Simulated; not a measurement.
**BF (triplet): one geometry, many settings**

What do other methods and options give for BF (triplet) at this geometry, and how long do they take?

Program: an electronic-structure code, Gaussian basis. Level of theory: the settings change from run to run. These are calculated values, not measurements.

12 further runs of the same task are left out: 3 for a known fault of the program, 1 that didn't finish, 8 set aside as unsound or not needed.

**1. What is computed**

The geometry is a PBE0/def2-TZVPD stationary point (not a proven minimum) of the parent state, kept for this charge and spin.

2 atoms, charge 0, spin multiplicity 3.

Atoms are counted from 1 here; the program's logs count them from 0.

Bond lengths: B1–F2 1.403 Å.

Geometry (Å):

```tsv
atom	x (Å)	y (Å)	z (Å)
B1	0.00000	0.00000	0.00000
F2	0.00000	0.00000	1.40270
```

**2. CASCI(8,5)/STO-3G**

File in.yaml:

```yaml
crystal:
  periodic: [false, false, false]
  atoms:
    - {symbol: B, position_ang: [0.000000, 0.000000, 0.000000]}
    - {symbol: F, position_ang: [0.000000, 0.000000, 1.402700]}
basis:
  gaussian: {orbitals: STO-3G}
magnetization: {spin_polarized: false, initial_magnetization: 2}
correlation: {active_space: {window: {electrons: 8, orbitals: 5}, fixed_orbitals: true}}
accuracy: high
output: {forces: true}
```

Launch:

```
$ dft run in.yaml --threads 1 --pin off --events-out ev --progress --plain --max-ram 2393MiB
```

Standard output:

```text
Functional definition: HF
  name "HF"
  cite "Fock, Z. Phys. 61, 126 (1930) doi:10.1007/BF01340294"
  parent pbe
  exchange = exact_x
  correlation = 0
149 factors; integrals over basis functions are off by at most 2.4e-8 eV
mean field evaluation 1: about -3325.5273 eV, gradient 1.2e1 eV
mean field evaluation 2: about -3325.5731 eV, gradient 1.2e1 eV
mean field evaluation 4: about -3326.8041 eV, gradient 1.8e0 eV
mean field evaluation 8: about -3326.8270 eV, gradient 2.6e-3 eV
mean field evaluation 16: about -3326.8278 eV, gradient 5.7e-4 eV
mean field -3326.82701730 eV, -122.2586378813 hartree, gradient 1.9e-8 eV, S^2 2.000000; 2 other end points of the search recorded, 0 dependent functions left out
reference -3326.82701730 eV, -122.2586378813 hartree; 8, 6 occupied and 2, 4 virtual orbitals, 149 factors
state -3326.83872357 eV, -122.2590680790 hartree
the calculation of the forces begins
Total energy: -3326.83872357 eV, -122.2590680790 hartree
Atom 0 at     0.000000     0.000000     0.000000 Å, force    -0.000000     0.000000     4.099903 eV/Å
Atom 1 at     0.000000     0.000000     1.402700 Å, force     0.000000    -0.000000    -4.099903 eV/Å
Dipole moment:     0.000000    -0.000000    -0.234723 e Å
```

It took 0.09 s on 1 thread of Arm Neoverse V2, shared host.

From the report: 8 determinants; active occupations 2.00, 2.00, 2.00, 1.00, 1.00.

**3. HF/6-31G***

File in.yaml:

```yaml
crystal:
  periodic: [false, false, false]
  atoms:
    - {symbol: B, position_ang: [0.000000, 0.000000, 0.000000]}
    - {symbol: F, position_ang: [0.000000, 0.000000, 1.402700]}
basis:
  gaussian: {orbitals: "6-31G*"}
magnetization: {spin_polarized: true, initial_magnetization: 2}
hamiltonian: {xc: hf}
accuracy: high
output: {orbitals: {seedname: orbitals}}
```

Launched as before.

Standard output:

```text
Functional definition: HF
  name "HF"
  cite "Fock, Z. Phys. 61, 126 (1930) doi:10.1007/BF01340294"
  parent pbe
  exchange = exact_x
  correlation = 0
517 factors; integrals over basis functions are off by at most 2.9e-9 eV
mean field evaluation 1: about -3372.4053 eV, gradient 1.4e1 eV
mean field evaluation 2: about -3372.4087 eV, gradient 1.4e1 eV
mean field evaluation 4: about -3374.0943 eV, gradient 3.4e0 eV
mean field evaluation 8: about -3374.2729 eV, gradient 1.8e-1 eV
mean field evaluation 16: about -3373.7816 eV, gradient 7.4e0 eV
mean field -3374.27343674 eV, -124.0022616357 hartree, gradient 2.9e-8 eV, S^2 2.002855; 0 other end points of the search recorded, 0 dependent functions left out
reference -3374.27343674 eV, -124.0022616357 hartree; 8, 6 occupied and 22, 24 virtual orbitals, 517 factors
Total energy: -3374.27343674 eV, -124.0022616357 hartree
```

Run time: 0.18 s. Hardware: 1 thread of Arm Neoverse V2, shared host.

From the report: ⟨S²⟩ of the determinant 2.003 (pure triplet: 2.00).

**4. MRCISD+Q(2,5)/def2-SVP**

File in.yaml:

```yaml
crystal:
  periodic: [false, false, false]
  atoms:
    - {symbol: B, position_ang: [0.000000, 0.000000, 0.000000]}
    - {symbol: F, position_ang: [0.000000, 0.000000, 1.402700]}
basis:
  gaussian: {orbitals: def2-SVP}
magnetization: {spin_polarized: false, initial_magnetization: 2}
correlation: {method: fic_mrcisd_q, electrons: valence, active_space: {window: {electrons: 2, orbitals: 5}}}
```

Same command.

Standard output (excerpt; [...] marks lines left out):

```text
Functional definition: HF
  name "HF"
  cite "Fock, Z. Phys. 61, 126 (1930) doi:10.1007/BF01340294"
  parent pbe
[...]
272 factors; integrals over basis functions are off by at most 1.1e-3 eV
[...]
mean field -3371.58631736 eV, -123.9035118196 hartree, gradient 4.5e-6 eV, S^2 2.000000; 2 other end points of the search recorded, 0 dependent functions left out
reference -3371.58631736 eV, -123.9035118196 hartree; 8, 6 occupied and 20, 22 virtual orbitals, 272 factors
state -3371.64679910 eV, -123.9057344827 hartree
contracted CI cycle   1: correlation 0.00000000 eV, 0.0000000000 hartree, residual 2.91e1 eV
contracted CI cycle   2: correlation -5.73380723 eV, -0.2107135294 hartree, residual 3.91e0 eV
contracted CI cycle   3: correlation -5.90980176 eV, -0.2171812089 hartree, residual 1.36e0 eV
contracted CI cycle   4: correlation -5.93261224 eV, -0.2180194784 hartree, residual 4.01e-1 eV
contracted CI cycle   5: correlation -5.93485021 eV, -0.2181017225 hartree, residual 1.25e-1 eV
contracted CI cycle   6: correlation -5.93504993 eV, -0.2181090620 hartree, residual 3.79e-2 eV
contracted CI cycle   7: correlation -5.93506740 eV, -0.2181097041 hartree, residual 1.08e-2 eV
contracted CI cycle   8: correlation -5.93506879 eV, -0.2181097549 hartree, residual 2.49e-3 eV
contracted CI cycle   9: correlation -5.93506887 eV, -0.2181097581 hartree, residual 8.42e-4 eV
contracted CI cycle  10: correlation -5.93506888 eV, -0.2181097585 hartree, residual 2.45e-4 eV
state -3371.64679910 eV, -123.9057344827 hartree; corrected -3377.92004201 eV, -124.1362719074 hartree
WARN: 1 active orbitals are nearly empty or full. The corrections depend on them more than the energy does, and are more stable in an active space without them
Total energy: -3377.92004201 eV, -124.1362719074 hartree
```

Wall time 0.9 s (1 thread of Arm Neoverse V2, shared host).

From the report: 8 determinants; active occupations 1.00, 1.00, 0.00, 0.00, 0.00. The report marks this result as in doubt.

**5. MRCISD+Q(relaxed)(6,5)/def2-SVP**

in.yaml: that of step 4 with these lines changed.

```diff
@@ -8,2 +8,2 @@
 magnetization: {spin_polarized: false, initial_magnetization: 2}
-correlation: {method: fic_mrcisd_q, electrons: valence, active_space: {window: {electrons: 2, orbitals: 5}}}
+correlation: {method: fic_mrcisd_q_relaxed, electrons: outside_noble_gas, active_space: {window: {electrons: 6, orbitals: 5}}}
```

The command is unchanged.

Standard output (excerpt; [...] marks lines left out):

```text
Functional definition: HF
  name "HF"
  cite "Fock, Z. Phys. 61, 126 (1930) doi:10.1007/BF01340294"
  parent pbe
[...]
272 factors; integrals over basis functions are off by at most 1.1e-3 eV
[...]
mean field -3371.58631736 eV, -123.9035118196 hartree, gradient 4.5e-6 eV, S^2 2.000000; 2 other end points of the search recorded, 0 dependent functions left out
reference -3371.58631736 eV, -123.9035118196 hartree; 8, 6 occupied and 20, 22 virtual orbitals, 272 factors
state -3372.22265208 eV, -123.9268966892 hartree
contracted CI cycle   1: correlation 0.00000000 eV, 0.0000000000 hartree, residual 2.78e1 eV
contracted CI cycle   2: correlation -5.17312802 eV, -0.1901089482 hartree, residual 5.00e0 eV
contracted CI cycle   3: correlation -5.41185426 eV, -0.1988819758 hartree, residual 1.60e0 eV
contracted CI cycle   4: correlation -5.44162783 eV, -0.1999761342 hartree, residual 6.35e-1 eV
contracted CI cycle   5: correlation -5.44618827 eV, -0.2001437274 hartree, residual 2.67e-1 eV
contracted CI cycle   6: correlation -5.44707214 eV, -0.2001762089 hartree, residual 1.14e-1 eV
contracted CI cycle   7: correlation -5.44721362 eV, -0.2001814081 hartree, residual 3.57e-2 eV
contracted CI cycle   8: correlation -5.44722775 eV, -0.2001819277 hartree, residual 1.40e-2 eV
contracted CI cycle   9: correlation -5.44722992 eV, -0.2001820072 hartree, residual 4.91e-3 eV
contracted CI cycle  10: correlation -5.44723022 eV, -0.2001820183 hartree, residual 1.93e-3 eV
contracted CI cycle  11: correlation -5.44723026 eV, -0.2001820199 hartree, residual 7.09e-4 eV
state -3372.22265208 eV, -123.9268966892 hartree; corrected -3377.95601788 eV, -124.1375939961 hartree
Total energy: -3377.95601788 eV, -124.1375939961 hartree
```

Wall time 0.9 s (1 thread of Arm Neoverse V2, shared host).

From the report: 48 determinants; active occupations 2.00, 1.98, 1.00, 1.00, 0.02.

**6. CCSD(T) on UHF/aug-cc-pVDZ**

File in.yaml:

```yaml
crystal:
  periodic: [false, false, false]
  atoms:
    - {symbol: B, position_ang: [0.000000, 0.000000, 0.000000]}
    - {symbol: F, position_ang: [0.000000, 0.000000, 1.402700]}
basis:
  gaussian: {orbitals: aug-cc-pVDZ}
magnetization: {spin_polarized: true, initial_magnetization: 2}
correlation: {method: ccsd_t, electrons: valence}
output: {forces: true}
```

Launched as before.

Standard output (excerpt; [...] marks lines left out):

```text
Functional definition: HF
  name "HF"
  cite "Fock, Z. Phys. 61, 126 (1930) doi:10.1007/BF01340294"
  parent pbe
[...]
439 factors; integrals over basis functions are off by at most 1.2e-3 eV
[...]
mean field -3374.77466129 eV, -124.0206812980 hartree, gradient 2.3e-6 eV, S^2 2.002765; 3 other end points of the search recorded, 0 dependent functions left out
2 core orbitals not correlated: weight in the atoms' cores, before any rotation towards them, 1.000 or more for the frozen orbitals, at most 0.000 for the correlated occupied ones
reference -3374.77466129 eV, -124.0206812980 hartree; 6, 4 occupied and 38, 40 virtual orbitals, 439 factors
second order -6.58086969 eV of doubles, -0.00000000 eV of singles
cycle   1  -6.49023320 eV  change    9.1e-2 eV  update   7.6e-2
[...]
cycle  12  -6.72468433 eV  change   -2.6e-6 eV  update   1.6e-6
perturbative correction -0.17833126 eV, -0.0065535528 hartree
[...]
Total energy: -3381.67767688 eV, -124.2743624418 hartree
Atom 0 at     0.000000     0.000000     0.000000 Å, force     0.000000    -0.000000     1.578864 eV/Å
Atom 1 at     0.000000     0.000000     1.402700 Å, force    -0.000000     0.000000    -1.578864 eV/Å
Dipole moment:    -0.000000     0.000000    -0.198418 e Å
```

It took 3.3 s on 1 thread of Arm Neoverse V2, shared host.

From the report: ⟨S²⟩ of the determinant 2.003 (pure triplet: 2.00); correlation -6.9030 eV; T1 0.020; largest double amplitude 0.02.

**7. The runs in one table**

Where basis and cores are those of an earlier UCCSDT(Q)/aug-cc-pVDZ run (-3381.7051 eV), and the state is the same kind, the miss against it is given. † marks a result that the program doubts.

```tsv
level	correlated	functions	energy (eV)	from UCCSDT(Q) (meV)	time
CASCI(8,5)/STO-3G		10	-3326.8387		0.09 s
HF/6-31G*		30	-3374.2734		0.18 s
MRCISD+Q(2,5)/def2-SVP †	valence	28	-3377.9200		0.9 s
MRCISD+Q(relaxed)(6,5)/def2-SVP	outside noble gas	28	-3377.9560		0.9 s
CCSD(T) on UHF/aug-cc-pVDZ	valence	46	-3381.6777	27.4	3.3 s
```

**8. Results**

| quantity | value |
| --- | --- |
| runs | 5 |
| quickest | CASCI(8,5)/STO-3G, 0.09 s |
| slowest | CCSD(T) on UHF/aug-cc-pVDZ, 3.3 s |

What this shows: Total energies in different bases, with other cores or another treatment of relativity can't be set against each other. CCSD(T) on UHF/aug-cc-pVDZ took 37 times as long as CASCI(8,5)/STO-3G; the jobs differ in more than the method.
